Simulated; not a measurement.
Q: AlCo (CsCl type, Pm-3m) is relaxed with LDA in a plane-wave PAW code. What lattice parameters of the conventional cell result?

A: a = 2.794 Å.

Measured, for comparison: a (Å) 2.861 [room temperature; as given in arXiv:1910.09660] against 2.794. The calculation is for a static lattice.

Symmetry was held in the LDA relaxation. The run is not spin-polarised.

Potentials: the earlier of the program's two PAW sets. The files were generated under PBE; for other functionals the program regenerates the frozen cores, and for LDA and PBEsol the local potential too.
